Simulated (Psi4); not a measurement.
# C4H4 (1-buten-3-yne): B3LYP/cc-pVDZ

What is the energy change on altering one bond length of C4H4 (1-buten-3-yne) at B3LYP/cc-pVDZ? 

Program for the calculation: Psi4 1.11.

**What was measured.**

NIST CCCBDB quotes, for the gas: dipole moment 0.22 D.

How close the calculation comes is told below.

## 1. Starting point

The species is C4H4 (8 atoms), meant as a singlet with charge 0. SMILES: `C#CC=C`. Geometry: relaxed at PBE0-D4/def2-TZVP.

Bond lengths: C1–C2 1.203 Å, C2–C3 1.418 Å, C3–C4 1.332 Å, C1–H5 1.064 Å, C3–H6 1.087 Å, C4–H7 1.083 Å, C4–H8 1.083 Å. Angles: C1–C2–C3 178.4°, C2–C3–C4 124.2°, C2–C1–H5 179.5°, C2–C3–H6 116.0°, C4–C3–H6 119.8°, C3–C4–H7 120.7°, C3–C4–H8 121.4°, H7–C4–H8 117.8°.

## 2. Energy and forces at B3LYP/cc-pVDZ

Contents of job.dat:

```
memory 2200 MB

molecule m {
  0 1
  C     -1.091410     1.580200    -0.894340
  C     -0.344360     0.836000    -0.315100
  C      0.557310    -0.009980     0.378930
  C      0.447630    -1.336260     0.433930
  H     -1.757270     2.231190    -1.409380
  H      1.379720     0.485740     0.888310
  H      1.169620    -1.929270     0.981270
  H     -0.361240    -1.857610    -0.063610
  symmetry c1
}

set {
  puream               true
  e_convergence        1e-09
  d_convergence        1e-08
  scf_type             pk
  dft_radial_points    99
  dft_spherical_points 590
}

e, wfn = gradient("b3lyp/cc-pVDZ", return_wfn=True)
oeprop(wfn, "MULLIKEN_CHARGES", "MAYER_INDICES", "WIBERG_LOWDIN_INDICES", title="B3LYP")
```

Run with:

```
$ psi4 job.dat job.out -n 1
```

job.out:

```text
[...]
  Running in c1 symmetry.
[...]
  Nuclear repulsion =   90.450175795155275
[...]
  Multiplicity = 1
[...]
  Nalpha       = 14
  Nbeta        = 14
[...]
    Number of basis functions: 76
[...]
   @RKS iter   1:  -154.47340556063185   -4.29237e-01   8.58678e-03 DIIS/ADIIS
[...]
   @RKS iter  11:  -154.74339774123175   -2.16005e-12   6.25105e-09 DIIS
[...]
  @RKS Final Energy:  -154.74339774123175
   => Energetics <=
    Nuclear Repulsion Energy =             90.4501757951552747
    One-Electron Energy =                -385.5240206691003664
    Two-Electron Energy =                 159.0322502404175395
    DFT Exchange-Correlation Energy =     -18.7018031077042330
    Empirical Dispersion Energy =           0.0000000000000000
    VV10 Nonlocal Energy =                  0.0000000000000000
    Total Energy =                       -154.7433977412317461
[...]
 Multipole Moments:
 ------------------------------------------------------------------------------------
     Multipole            Electronic (a.u.)      Nuclear  (a.u.)        Total (a.u.)
 ------------------------------------------------------------------------------------
 L = 1.  Multiply by 2.5417464519 to convert [e a0] to [Debye]
 Dipole X            :         -0.6712488            0.7451945            0.0739456
 Dipole Y            :          1.7451269           -1.8506709           -0.1055440
 Dipole Z            :         -0.6254972            0.6859619            0.0604647
 Magnitude           :                                                    0.1423498
[...]
  -Total Gradient:
     Atom            X                  Y                   Z
    ------   -----------------  -----------------  -----------------
       1        0.012472739270    -0.012628644439     0.009689640417
       2       -0.011353880996     0.010796110143    -0.008759605119
       3       -0.000661166651    -0.005795801535     0.000118782267
       4        0.000162175277     0.007257507569    -0.000599711612
       5        0.003907852084    -0.003756816181     0.003017976004
       6       -0.004883560758    -0.002815499206    -0.003031662460
       7       -0.004300891032     0.003728291495    -0.003285407187
       8        0.004656518643     0.003215192856     0.002849808897
[...]
  Mulliken Charges: (a.u.)
   Center  Symbol    Alpha    Beta     Spin     Total
       1     C     3.20623  3.20623  0.00000 -0.41246
       2     C     2.76808  2.76808  0.00000  0.46383
       3     C     3.07163  3.07163  0.00000 -0.14326
       4     C     2.96501  2.96501  0.00000  0.06998
       5     H     0.51386  0.51386  0.00000 -0.02771
       6     H     0.49341  0.49341  0.00000  0.01317
       7     H     0.48884  0.48884  0.00000  0.02232
       8     H     0.49293  0.49293  0.00000  0.01413
   Total alpha = 14.00000, Total beta = 14.00000, Total charge = -0.00000
[...]
```

It took 45 s on 1 thread of Intel Xeon at 2.50GHz (Skylake/Cascade Lake), shared host; peak memory 1.2 GiB.

## 3. The distorted shape

Contents of input.inp:

```
memory 2200 MB

molecule {
  0 1
  C     -0.991517     1.482537    -0.817073
  C     -0.244467     0.738337    -0.237833
  C      0.657203    -0.107643     0.456197
  C      0.547523    -1.433923     0.511197
  H     -1.757270     2.231190    -1.409380
  H      1.479613     0.388077     0.965577
  H      1.269513    -2.026933     1.058537
  H     -0.261347    -1.955273     0.013657
  units angstrom
  symmetry c1
  no_reorient
  no_com
}

set basis cc-pVDZ
set puream true
set e_convergence 1e-09
set d_convergence 1e-08
set scf_type pk
set dft_radial_points 99
set dft_spherical_points 590

e_tot, wfn = gradient("b3lyp", return_wfn=True)
oeprop(wfn, "MULLIKEN_CHARGES", "MAYER_INDICES", "WIBERG_LOWDIN_INDICES")
```

Run with:

```
$ psi4 -i input.inp -o input.out -n 1
```

input.out, cut to the lines that bear on the results:

```text
[...]
  Running in c1 symmetry.
[...]
  Nuclear repulsion =   89.899816965977237
[...]
  Multiplicity = 1
[...]
  Nalpha       = 14
  Nbeta        = 14
[...]
    Number of basis functions: 76
[...]
   @RKS iter   1:  -154.44486054526766   -4.36824e-01   8.79158e-03 ADIIS/DIIS
[...]
   @RKS iter  11:  -154.73048501351187   -7.04858e-12   6.61054e-09 DIIS
[...]
  @RKS Final Energy:  -154.73048501351187
   => Energetics <=
    Nuclear Repulsion Energy =             89.8998169659772373
    One-Electron Energy =                -384.5050478293131846
    Two-Electron Energy =                 158.5352050894405807
    DFT Exchange-Correlation Energy =     -18.6604592396165323
    Empirical Dispersion Energy =           0.0000000000000000
    VV10 Nonlocal Energy =                  0.0000000000000000
    Total Energy =                       -154.7304850135118670
[...]
 Multipole Moments:
 ------------------------------------------------------------------------------------
     Multipole            Electronic (a.u.)      Nuclear  (a.u.)        Total (a.u.)
 ------------------------------------------------------------------------------------
 L = 1.  Multiply by 2.5417464519 to convert [e a0] to [Debye]
 Dipole X            :         -0.9943681            1.0260476            0.0316795
 Dipole Y            :         -5.1877664            5.1266550           -0.0611114
 Dipole Z            :         -0.1677754            0.1952446            0.0274693
 Magnitude           :                                                    0.0741131
[...]
  -Total Gradient:
     Atom            X                  Y                   Z
    ------   -----------------  -----------------  -----------------
       1        0.066333144635    -0.065361776817     0.051358394235
       2       -0.012068736675     0.011515870982    -0.009314789713
       3       -0.000786356730    -0.005570862029     0.000011946752
       4        0.000139860050     0.007211651974    -0.000610377397
       5       -0.049082782287     0.048077463154    -0.037973063725
       6       -0.004883123883    -0.002805679441    -0.003032325918
       7       -0.004309860528     0.003725195708    -0.003291192196
       8        0.004657652437     0.003208407340     0.002851243547
[...]
  Mulliken Charges: (a.u.)
   Center  Symbol    Alpha    Beta     Spin     Total
       1     C     3.28448  3.28448  0.00000 -0.56895
[...]
```

Wall time 44 s (1 thread of Intel Xeon at 2.50GHz (Skylake/Cascade Lake), shared host); peak memory 1.2 GiB.

## 4. What came out

Level: B3LYP/cc-pVDZ.

| quantity | value |
| --- | --- |
| first shape: total energy | -154.74340 Eh |
| first shape: dipole moment | 0.36 D |
| first shape: HOMO energy | -6.79 eV |
| first shape: LUMO energy | -0.90 eV |
| first shape: HOMO–LUMO gap | 5.89 eV |
| first shape: largest force on an atom | 1.040 eV/Å |
| distorted shape: total energy | -154.73049 Eh |
| distorted shape: dipole moment | 0.19 D |
| distorted shape: HOMO energy | -6.76 eV |
| distorted shape: LUMO energy | -0.86 eV |
| distorted shape: HOMO–LUMO gap | 5.90 eV |
| distorted shape: largest force on an atom | 5.469 eV/Å |
| energy change with the C1–H5 bond stretched from 1.064 to 1.224 Å | 0.351 eV |

**Reading.** With the C1–H5 bond stretched from 1.064 to 1.224 Å the energy rises by 0.35 eV (8.1 kcal/mol). The first shape isn't relaxed at this level, so the change isn't measured from a minimum. The largest force (first shape) is 1.04 eV/Å: the shape isn't a stationary point for this species at this level. Experiment gives 0.22 D for the dipole moment (NIST CCCBDB), so the computed value is 0.14 D (64 %) too high. Mulliken charges (distorted shape) run from -0.57 on C1 to +0.52 on C2; they depend strongly on the basis.
